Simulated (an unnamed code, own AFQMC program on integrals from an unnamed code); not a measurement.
**C4H6F2+ (doublet): quantum Monte Carlo beside coupled cluster as a vertical ion, def2-SVP**

Aim: compute C4H6F2+ (doublet) with auxiliary-field quantum Monte Carlo on the same integrals as coupled cluster, and set the energies side by side.

Computed with the unnamed code, Gaussian basis, and an in-house AFQMC program on its integrals; all values are calculated. Level: def2-SVP, frozen cores.

To be run: CCSD(T) on UHF; PBE (unrestricted); r2SCAN (unrestricted); PBE0 (unrestricted); B3LYP (unrestricted); CCSD(T) on UHF; MP2 on UHF; wB97M-V (unrestricted); PBE (unrestricted); r2SCAN (unrestricted); PBE0 (unrestricted); B2PLYP (unrestricted); B3LYP (unrestricted); wB97M-V (unrestricted); B2PLYP (unrestricted); Phaseless AFQMC, CISD trial on UHF.

1 further run of the same task is left out (it didn't finish). Runs told in other sessions of the task aren't counted.

### 1 The system

The geometry is that of the parent species, a PBE0/def2-SVP stationary point (not a proven minimum); the ion is not relaxed.

12 atoms, charge 1, spin multiplicity 2.

Atoms are counted from 1 here; the program's logs count them from 0.

Bond lengths: F1–C2 1.347 Å, C2–F3 1.355 Å, C2–C4 1.526 Å, C2–C6 1.526 Å, C4–C5 1.546 Å, C4–H7 1.099 Å, C4–H8 1.099 Å, C5–C6 1.546 Å, C5–H9 1.098 Å, C5–H10 1.099 Å, C6–H11 1.099 Å, C6–H12 1.099 Å. Angles: F1–C2–F3 107.0°, F1–C2–C4 117.2°, F1–C2–C6 117.2°, F3–C2–C4 112.1°, F3–C2–C6 112.1°, C4–C2–C6 90.9°, C2–C4–C5 87.7°, C2–C4–H7 115.8°, C2–C4–H8 110.5°, C5–C4–H7 118.7°, C5–C4–H8 112.8°, H7–C4–H8 109.8°, C4–C5–C6 89.4°, C4–C5–H9 116.7°, C4–C5–H10 112.2°, C6–C5–H9 116.7°, C6–C5–H10 112.2°, H9–C5–H10 108.7° and more.

### 2 CCSD(T) on UHF

Contents of in.yaml:

```yaml
crystal:
  periodic: [false, false, false]
  atoms:
    - {symbol: F, position_ang: [-0.506567, -2.056540, 0.628255]}
    - {symbol: C, position_ang: [0.128639, -0.872591, 0.531147]}
    - {symbol: F, position_ang: [1.186226, -0.920930, 1.377578]}
    - {symbol: C, position_ang: [0.532860, -0.410199, -0.865661]}
    - {symbol: C, position_ang: [0.041201, 1.002050, -0.472604]}
    - {symbol: C, position_ang: [-0.708927, 0.387026, 0.731438]}
    - {symbol: H, position_ang: [1.591561, -0.546744, -1.126163]}
    - {symbol: H, position_ang: [-0.101870, -0.884745, -1.627123]}
    - {symbol: H, position_ang: [-0.568714, 1.536174, -1.213457]}
    - {symbol: H, position_ang: [0.866226, 1.656244, -0.157687]}
    - {symbol: H, position_ang: [-0.616499, 0.870804, 1.713665]}
    - {symbol: H, position_ang: [-1.767137, 0.184350, 0.514612]}
basis:
  gaussian: {orbitals: def2-SVP}
total_charge: 1
magnetization: {spin_polarized: true, initial_magnetization: 1}
correlation: {method: ccsd_t, electrons: outside_noble_gas, hamiltonian_folder: ham}
```

On the command line:

```console
$ dft run in.yaml --threads 1 --pin off --events-out ev --progress --plain --max-ram 24576MiB --backend cuda --devices 0, --max-vram 18GiB
```

The log of the run, shortened:

```text
Functional definition: HF
  name "HF"
  cite "Fock, Z. Phys. 61, 126 (1930) doi:10.1007/BF01340294"
  parent pbe
[...]
1152 factors; integrals over basis functions are off by at most 1.3e-3 eV
[...]
mean field -9609.26999731 eV, -353.1341590040 hartree, gradient 2.4e-6 eV, S^2 0.762412; 13 other end points of the search recorded, 0 dependent functions left out
determinant -9609.26999731 eV, -353.1341590040 hartree, with singles and doubles -9635.22985305 eV, -354.0881661063 hartree
determinant -9608.36472074 eV, -353.1008907036 hartree, with singles and doubles -9634.26857697 eV, -354.0528398619 hartree
determinant -9607.92582871 eV, -353.0847617190 hartree, with singles and doubles -9633.84580916 eV, -354.0373034314 hartree
determinant -9607.22771036 eV, -353.0591063427 hartree, with singles and doubles -9633.24695592 eV, -354.0152959809 hartree
determinant -9606.23201815 eV, -353.0225153291 hartree, with singles and doubles -9632.46453815 eV, -353.9865426580 hartree
6 core orbitals not correlated: weight in the atoms' cores, before any rotation towards them, 1.000 or more for the frozen orbitals, at most 0.000 for the correlated occupied ones
reference -9609.26999731 eV, -353.1341590040 hartree; 18, 17 occupied and 90, 91 virtual orbitals, 1152 factors
second order -24.73188178 eV of doubles, -0.00000000 eV of singles
cycle   1  -25.96053466 eV  change   -6.8e-4 eV  update   2.7e-3
[...]
cycle  11  -25.96225217 eV  change   -2.8e-5 eV  update   3.6e-5
perturbative correction -0.79666800 eV, -0.0292770091 hartree
Total energy: -9636.02891748 eV, -354.1175311825 hartree
```

It took 10 s on 1 × NVIDIA H100 80GB HBM3 with 1 thread of AMD EPYC 7R13 (Zen 3), shared host; peak host memory 3.7 GiB.

From the report: ⟨S²⟩ of the determinant 0.762 (pure doublet: 0.75); correlation -26.7589 eV; T1 0.021; largest double amplitude 0.02.

This run also writes the integrals to the folder ham.

### 3 PBE (unrestricted)

in.yaml, as its differences from that of step 2:

```diff
@@ -19,2 +19,3 @@
 magnetization: {spin_polarized: true, initial_magnetization: 1}
-correlation: {method: ccsd_t, electrons: outside_noble_gas, hamiltonian_folder: ham}
+hamiltonian: {xc: {name: PBE}}
+output: {orbitals: {seedname: orbitals}}
```

On the command line:

```console
$ dft run in.yaml --threads 1 --pin off --events-out ev --progress --plain --max-ram 8192MiB --backend cpu
```

The log of the run:

```text
Functional definition: PBE
  name "PBE"
  cite "Perdew, Burke & Ernzerhof, Phys. Rev. Lett. 77, 3865 (1996) doi:10.1103/PhysRevLett.77.3865"
  parent pbe
  parameter kappa = 0.804
  parameter beta = 0.06672455060314922
  exchange = pbe_x(kappa = kappa, mu = beta*pi^2/3)
  correlation = pbe_c(beta = beta)
1276 factors; their error is unknown
mean field evaluation 1: about -9638.4154 eV, gradient 5.0e1 eV
mean field evaluation 2: about -9618.2353 eV, gradient 7.7e1 eV
mean field evaluation 4: about -9650.1748 eV, gradient 1.1e1 eV
mean field evaluation 8: about -9650.5977 eV, gradient 3.0e-1 eV
mean field evaluation 16: about -9650.5113 eV, gradient 3.4e-3 eV
mean field evaluation 32: about -9646.4499 eV, gradient 2.0e1 eV
mean field evaluation 64: about -9649.8332 eV, gradient 2.6e0 eV
mean field -9650.51125242 eV, -354.6497471750 hartree, gradient 1.1e-5 eV, S^2 0.750953; 8 other end points of the search recorded, 0 dependent functions left out
reference -9650.51128159 eV, -354.6497482470 hartree; 24, 23 occupied and 90, 91 virtual orbitals, 1276 factors
Total energy: -9650.51128159 eV, -354.6497482470 hartree
```

Run time: 12 s. Hardware: 1 thread of AMD EPYC 7R13 (Zen 3), shared host; peak memory 3.7 GiB.

From the report: ⟨S²⟩ of the determinant 0.751 (pure doublet: 0.75).

### 4 r2SCAN (unrestricted)

in.yaml, as its differences from that of step 3:

```diff
@@ -19,3 +19,2 @@
 magnetization: {spin_polarized: true, initial_magnetization: 1}
-hamiltonian: {xc: {name: PBE}}
-output: {orbitals: {seedname: orbitals}}
+hamiltonian: {xc: {name: r2SCAN}}
```

Same command.

The log of the run:

```text
Functional definition: r2SCAN
  name "r2SCAN"
  cite "Furness, Kaplan, Ning, Perdew & Sun, J. Phys. Chem. Lett. 11, 8208 (2020) doi:10.1021/acs.jpclett.0c02405"
  cite "Furness, Kaplan, Ning, Perdew & Sun, J. Phys. Chem. Lett. 11, 9248 (2020) doi:10.1021/acs.jpclett.0c03077"
  parent r2scan
  parameter k0 = 0.174
  parameter k1 = 0.065
  parameter a1 = 4.9479
  exchange = r2scan_x(k0 = k0, k1 = k1, a1 = a1)
  correlation = r2scan_c
1276 factors; their error is unknown
mean field evaluation 1: about -9646.6863 eV, gradient 4.5e1 eV
mean field evaluation 2: about -9635.9540 eV, gradient 6.1e1 eV
mean field evaluation 4: about -9655.9906 eV, gradient 7.4e0 eV
mean field evaluation 8: about -9656.1927 eV, gradient 2.0e-1 eV
mean field evaluation 16: about -9656.1099 eV, gradient 1.4e-3 eV
mean field evaluation 32: about -9654.9532 eV, gradient 5.9e0 eV
mean field -9656.10988790 eV, -354.8554932338 hartree, gradient 3.4e-5 eV, S^2 0.752621; 5 other end points of the search recorded, 0 dependent functions left out
reference -9656.10989638 eV, -354.8554935457 hartree; 24, 23 occupied and 90, 91 virtual orbitals, 1276 factors
Total energy: -9656.10989638 eV, -354.8554935457 hartree
```

It took 16 s on 1 thread of AMD EPYC 7R13 (Zen 3), shared host; peak memory 3.7 GiB.

From the report: ⟨S²⟩ of the determinant 0.753 (pure doublet: 0.75).

### 5 PBE0 (unrestricted)

in.yaml, as its differences from that of step 4:

```diff
@@ -19,2 +19,3 @@
 magnetization: {spin_polarized: true, initial_magnetization: 1}
-hamiltonian: {xc: {name: r2SCAN}}
+hamiltonian: {xc: {name: PBE0}}
+output: {orbitals: {seedname: orbitals}}
```

Same command.

The log of the run:

```text
Functional definition: PBE0
  name "PBE0"
  cite "Adamo & Barone, J. Chem. Phys. 110, 6158 (1999) doi:10.1063/1.478522"
  cite "Perdew, Burke & Ernzerhof, Phys. Rev. Lett. 77, 3865 (1996) doi:10.1103/PhysRevLett.77.3865"
  parent pbe
  parameter a = 0.25
  parameter kappa = 0.804
  parameter beta = 0.06672455060314922
  exchange = (1 - a)*pbe_x(kappa = kappa, mu = beta*pi^2/3) + a*exact_x
  correlation = pbe_c(beta = beta)
1276 factors; their error is unknown
mean field evaluation 1: about -9641.2910 eV, gradient 4.5e1 eV
mean field evaluation 2: about -9638.1550 eV, gradient 5.6e1 eV
mean field evaluation 4: about -9650.5872 eV, gradient 5.6e0 eV
mean field evaluation 8: about -9650.7127 eV, gradient 1.3e-1 eV
mean field evaluation 16: about -9650.6935 eV, gradient 3.5e-3 eV
mean field evaluation 32: about -9650.5243 eV, gradient 1.2e0 eV
mean field -9650.69345170 eV, -354.6564428750 hartree, gradient 3.3e-5 eV, S^2 0.752680; 6 other end points of the search recorded, 0 dependent functions left out
reference -9650.69347188 eV, -354.6564436168 hartree; 24, 23 occupied and 90, 91 virtual orbitals, 1276 factors
Total energy: -9650.69347188 eV, -354.6564436168 hartree
```

Run time: 11 s. Hardware: 1 thread of AMD EPYC 7R13 (Zen 3), shared host; peak memory 3.7 GiB.

From the report: ⟨S²⟩ of the determinant 0.753 (pure doublet: 0.75).

### 6 B3LYP (unrestricted)

in.yaml, as its differences from that of step 5:

```diff
@@ -19,3 +19,2 @@
 magnetization: {spin_polarized: true, initial_magnetization: 1}
-hamiltonian: {xc: {name: PBE0}}
-output: {orbitals: {seedname: orbitals}}
+hamiltonian: {xc: {name: B3LYP}}
```

Launched as before.

The log of the run, shortened:

```text
Functional definition: B3LYP
  name "B3LYP"
  cite "Stephens, Devlin, Chabalowski & Frisch, J. Phys. Chem. 98, 11623 (1994) doi:10.1021/j100096a001"
  cite "Becke, Phys. Rev. A 38, 3098 (1988) doi:10.1103/PhysRevA.38.3098"
  cite "Lee, Yang & Parr, Phys. Rev. B 37, 785 (1988) doi:10.1103/PhysRevB.37.785"
  cite "Vosko, Wilk & Nusair, Can. J. Phys. 58, 1200 (1980) doi:10.1139/p80-159"
[...]
1276 factors; their error is unknown
[...]
mean field -9660.79607533 eV, -355.0277074455 hartree, gradient 2.3e-5 eV, S^2 0.752144; 6 other end points of the search recorded, 0 dependent functions left out
reference -9660.79628864 eV, -355.0277152845 hartree; 24, 23 occupied and 90, 91 virtual orbitals, 1276 factors
Total energy: -9660.79628864 eV, -355.0277152845 hartree
```

Run time: 11 s. Hardware: 1 thread of AMD EPYC 7R13 (Zen 3), shared host; peak memory 3.7 GiB.

From the report: ⟨S²⟩ of the determinant 0.752 (pure doublet: 0.75).

### 7 CCSD(T) on UHF

in.yaml, as its differences from that of step 6:

```diff
@@ -16,5 +16,5 @@
 basis:
-  gaussian: {orbitals: def2-SVP}
+  gaussian: {orbitals: def2-TZVPP}
 total_charge: 1
 magnetization: {spin_polarized: true, initial_magnetization: 1}
-hamiltonian: {xc: {name: B3LYP}}
+correlation: {method: ccsd_t, electrons: outside_noble_gas}
```

On the command line:

```console
$ dft run in.yaml --threads 1 --pin off --events-out ev --progress --plain --max-ram 24576MiB --backend cuda --devices 0, --max-vram 18GiB
```

The log of the run, shortened:

```text
Functional definition: HF
  name "HF"
  cite "Fock, Z. Phys. 61, 126 (1930) doi:10.1007/BF01340294"
  parent pbe
[...]
1650 factors; integrals over basis functions are off by at most 1.0e-3 eV
[...]
mean field -9620.92522731 eV, -353.5624808063 hartree, gradient 3.0e-6 eV, S^2 0.763882; 14 other end points of the search recorded, 0 dependent functions left out
determinant -9620.92522731 eV, -353.5624808063 hartree, with singles and doubles -9653.21429499 eV, -354.7490821573 hartree
determinant -9620.00078867 eV, -353.5285083130 hartree, with singles and doubles -9652.27000317 eV, -354.7143800731 hartree
determinant -9619.96398491 eV, -353.5271557995 hartree, with singles and doubles -9652.34573311 eV, -354.7171630970 hartree
determinant -9619.51007526 eV, -353.5104749275 hartree, with singles and doubles -9651.83123572 eV, -354.6982556666 hartree
determinant -9618.89983148 eV, -353.4880488824 hartree, with singles and doubles -9650.87790863 eV, -354.6632215421 hartree
determinant -9617.81374534 eV, -353.4481359530 hartree, with singles and doubles -9650.47595289 eV, -354.6484499411 hartree
6 core orbitals not correlated: weight in the atoms' cores, before any rotation towards them, 1.000 or more for the frozen orbitals, at most 0.000 for the correlated occupied ones
reference -9620.92522731 eV, -353.5624808063 hartree; 18, 17 occupied and 246, 247 virtual orbitals, 1650 factors
second order -31.17773450 eV of doubles, -0.00000000 eV of singles
cycle   1  -32.00635887 eV  change    -3.2e0 eV  update   2.9e-2
[...]
cycle  14  -32.07983606 eV  change    1.9e-5 eV  update   2.5e-5
perturbative correction -1.30010756 eV, -0.0477780717 hartree
Total energy: -9654.30517093 eV, -354.7891711086 hartree
```

It took 40 s on 1 × NVIDIA H100 80GB HBM3 with 1 thread of AMD EPYC 7R13 (Zen 3), shared host; peak host memory 3.7 GiB.

From the report: ⟨S²⟩ of the determinant 0.764 (pure doublet: 0.75); correlation -33.3799 eV; T1 0.021; largest double amplitude 0.01.

### 8 MP2 on UHF

in.yaml, as its differences from that of step 7:

```diff
@@ -16,5 +16,5 @@
 basis:
-  gaussian: {orbitals: def2-TZVPP}
+  gaussian: {orbitals: "def2-QZVPP.json"}
 total_charge: 1
 magnetization: {spin_polarized: true, initial_magnetization: 1}
-correlation: {method: ccsd_t, electrons: outside_noble_gas}
+correlation: {method: mp2, electrons: outside_noble_gas}
```

Launched as before.

The log of the run, shortened:

```text
Functional definition: HF
  name "HF"
  cite "Fock, Z. Phys. 61, 126 (1930) doi:10.1007/BF01340294"
  parent pbe
[...]
3169 factors; integrals over basis functions are off by at most 7.8e-4 eV
[...]
mean field -9621.34441657 eV, -353.5778857275 hartree, gradient 3.7e-6 eV, S^2 0.764087; 11 other end points of the search recorded, 0 dependent functions left out
6 core orbitals not correlated: weight in the atoms' cores, before any rotation towards them, 1.000 or more for the frozen orbitals, at most 0.000 for the correlated occupied ones
reference -9621.34441657 eV, -353.5778857275 hartree; 18, 17 occupied and 498, 499 virtual orbitals, 3169 factors
second order -33.55850717 eV of doubles, -0.00000000 eV of singles
Total energy: -9654.90292374 eV, -354.8111381192 hartree
```

Run time: 20 s. Hardware: 1 × NVIDIA H100 80GB HBM3 with 1 thread of AMD EPYC 7R13 (Zen 3), shared host; peak host memory 3.7 GiB.

From the report: ⟨S²⟩ of the determinant 0.764 (pure doublet: 0.75).

### 9 wB97M-V (unrestricted)

in.yaml, as its differences from that of step 8:

```diff
@@ -16,5 +16,6 @@
 basis:
-  gaussian: {orbitals: "def2-QZVPP.json"}
+  gaussian: {orbitals: def2-SVP}
 total_charge: 1
 magnetization: {spin_polarized: true, initial_magnetization: 1}
-correlation: {method: mp2, electrons: outside_noble_gas}
+hamiltonian: {xc: {name: wB97M-V}}
+output: {orbitals: {seedname: orbitals}}
```

On the command line:

```console
$ dft run in.yaml --threads 1 --pin off --events-out ev --progress --plain --max-ram 8192MiB --backend cpu
```

The log of the run, shortened:

```text
Functional definition: wB97M-V
  name "wB97M-V"
  cite "Mardirossian & Head-Gordon, J. Chem. Phys. 144, 214110 (2016) doi:10.1063/1.4952647"
  cite "Becke, J. Chem. Phys. 107, 8554 (1997) doi:10.1063/1.475007"
  cite "Vydrov & Van Voorhis, J. Chem. Phys. 133, 244103 (2010) doi:10.1063/1.3521275"
  # Of w^i u^j: cxij and so on, Table III.
[...]
  gx(w, u) = 1 - cx + cx01*u + cx10*w
  gss(w, u) = css00 + css04*u^4 + css10*w + css20*w^2 + css43*w^4*u^3
  gos(w, u) = cos00 + cos10*w + (cos20 + cos21*u)*w^2 + (cos60 + cos61*u)*w^6
[...]
      + integral(e_c_pw_mod_opposite_spin*gos(b97_w_opposite, b97_u_opposite)) + vv10(b, c)
1276 factors; their error is unknown
284 factors; integrals over basis functions are off by at most 4.8e-6 eV
[...]
mean field -9657.12954627 eV, -354.8929649879 hartree, gradient 3.6e-5 eV, S^2 0.752187; 6 other end points of the search recorded, 0 dependent functions left out
reference -9657.12957919 eV, -354.8929661979 hartree; 24, 23 occupied and 90, 91 virtual orbitals, 1276 factors
Total energy: -9657.12957919 eV, -354.8929661979 hartree
```

Run time: 28 s. Hardware: 1 thread of AMD EPYC 7R13 (Zen 3), shared host; peak memory 3.7 GiB.

From the report: ⟨S²⟩ of the determinant 0.752 (pure doublet: 0.75).

### 10 PBE (unrestricted)

in.yaml, as its differences from that of step 9:

```diff
@@ -16,6 +16,6 @@
 basis:
-  gaussian: {orbitals: def2-SVP}
+  gaussian: {orbitals: def2-TZVP}
 total_charge: 1
 magnetization: {spin_polarized: true, initial_magnetization: 1}
-hamiltonian: {xc: {name: wB97M-V}}
+hamiltonian: {xc: {name: PBE}}
 output: {orbitals: {seedname: orbitals}}
```

On the command line:

```console
$ dft run in.yaml --threads 1 --pin off --events-out ev --progress --plain --max-ram 24576MiB --backend cuda --devices 0, --max-vram 18GiB
```

The log of the run:

```text
Functional definition: PBE
  name "PBE"
  cite "Perdew, Burke & Ernzerhof, Phys. Rev. Lett. 77, 3865 (1996) doi:10.1103/PhysRevLett.77.3865"
  parent pbe
  parameter kappa = 0.804
  parameter beta = 0.06672455060314922
  exchange = pbe_x(kappa = kappa, mu = beta*pi^2/3)
  correlation = pbe_c(beta = beta)
1296 factors; their error is unknown
mean field evaluation 1: about -9645.1173 eV, gradient 6.1e1 eV
mean field evaluation 2: about -9613.7414 eV, gradient 9.5e1 eV
mean field evaluation 4: about -9660.8285 eV, gradient 1.6e1 eV
mean field evaluation 8: about -9661.7326 eV, gradient 4.7e-1 eV
mean field evaluation 16: about -9661.6817 eV, gradient 1.2e-3 eV
mean field evaluation 32: about -9660.0705 eV, gradient 1.1e1 eV
mean field evaluation 64: about -9660.1907 eV, gradient 3.6e0 eV
mean field -9661.68164470 eV, -355.0602515197 hartree, gradient 3.6e-6 eV, S^2 0.751121; 8 other end points of the search recorded, 0 dependent functions left out
reference -9661.68167953 eV, -355.0602527998 hartree; 24, 23 occupied and 198, 199 virtual orbitals, 1296 factors
Total energy: -9661.68167953 eV, -355.0602527998 hartree
```

Run time: 8.5 s. Hardware: 1 × NVIDIA H100 80GB HBM3 with 1 thread of AMD EPYC 7R13 (Zen 3), shared host; peak host memory 3.7 GiB.

From the report: ⟨S²⟩ of the determinant 0.751 (pure doublet: 0.75).

### 11 r2SCAN (unrestricted)

in.yaml, as its differences from that of step 10:

```diff
@@ -19,3 +19,2 @@
 magnetization: {spin_polarized: true, initial_magnetization: 1}
-hamiltonian: {xc: {name: PBE}}
-output: {orbitals: {seedname: orbitals}}
+hamiltonian: {xc: {name: r2SCAN}}
```

Same command.

The log of the run:

```text
Functional definition: r2SCAN
  name "r2SCAN"
  cite "Furness, Kaplan, Ning, Perdew & Sun, J. Phys. Chem. Lett. 11, 8208 (2020) doi:10.1021/acs.jpclett.0c02405"
  cite "Furness, Kaplan, Ning, Perdew & Sun, J. Phys. Chem. Lett. 11, 9248 (2020) doi:10.1021/acs.jpclett.0c03077"
  parent r2scan
  parameter k0 = 0.174
  parameter k1 = 0.065
  parameter a1 = 4.9479
  exchange = r2scan_x(k0 = k0, k1 = k1, a1 = a1)
  correlation = r2scan_c
1296 factors; their error is unknown
mean field evaluation 1: about -9654.4380 eV, gradient 5.5e1 eV
mean field evaluation 2: about -9638.7913 eV, gradient 7.4e1 eV
mean field evaluation 4: about -9667.2349 eV, gradient 1.0e1 eV
mean field evaluation 8: about -9667.5996 eV, gradient 3.2e-1 eV
mean field evaluation 16: about -9667.5512 eV, gradient 9.7e-4 eV
mean field evaluation 32: about -9667.3989 eV, gradient 1.4e0 eV
mean field -9667.55119923 eV, -355.2759536701 hartree, gradient 2.9e-5 eV, S^2 0.753015; 5 other end points of the search recorded, 0 dependent functions left out
reference -9667.55121032 eV, -355.2759540777 hartree; 24, 23 occupied and 198, 199 virtual orbitals, 1296 factors
Total energy: -9667.55121032 eV, -355.2759540777 hartree
```

It took 7 s on 1 × NVIDIA H100 80GB HBM3 with 1 thread of AMD EPYC 7R13 (Zen 3), shared host; peak host memory 3.7 GiB.

From the report: ⟨S²⟩ of the determinant 0.753 (pure doublet: 0.75).

### 12 PBE0 (unrestricted)

in.yaml, as its differences from that of step 11:

```diff
@@ -19,2 +19,3 @@
 magnetization: {spin_polarized: true, initial_magnetization: 1}
-hamiltonian: {xc: {name: r2SCAN}}
+hamiltonian: {xc: {name: PBE0}}
+output: {orbitals: {seedname: orbitals}}
```

Same command.

The log of the run:

```text
Functional definition: PBE0
  name "PBE0"
  cite "Adamo & Barone, J. Chem. Phys. 110, 6158 (1999) doi:10.1063/1.478522"
  cite "Perdew, Burke & Ernzerhof, Phys. Rev. Lett. 77, 3865 (1996) doi:10.1103/PhysRevLett.77.3865"
  parent pbe
  parameter a = 0.25
  parameter kappa = 0.804
  parameter beta = 0.06672455060314922
  exchange = (1 - a)*pbe_x(kappa = kappa, mu = beta*pi^2/3) + a*exact_x
  correlation = pbe_c(beta = beta)
1296 factors; their error is unknown
mean field evaluation 1: about -9649.8234 eV, gradient 5.3e1 eV
mean field evaluation 2: about -9644.7807 eV, gradient 6.6e1 eV
mean field evaluation 4: about -9660.6150 eV, gradient 1.5e1 eV
mean field evaluation 8: about -9661.8594 eV, gradient 5.1e-1 eV
mean field evaluation 16: about -9661.8573 eV, gradient 8.1e-3 eV
mean field evaluation 32: about -9661.8378 eV, gradient 1.9e0 eV
mean field -9661.85729445 eV, -355.0667065288 hartree, gradient 2.1e-5 eV, S^2 0.753009; 6 other end points of the search recorded, 0 dependent functions left out
reference -9661.85732061 eV, -355.0667074903 hartree; 24, 23 occupied and 198, 199 virtual orbitals, 1296 factors
Total energy: -9661.85732061 eV, -355.0667074903 hartree
```

It took 4.7 s on 1 × NVIDIA H100 80GB HBM3 with 1 thread of AMD EPYC 7R13 (Zen 3), shared host; peak host memory 3.7 GiB.

From the report: ⟨S²⟩ of the determinant 0.753 (pure doublet: 0.75).

(Part 1 of 2 ends here.)
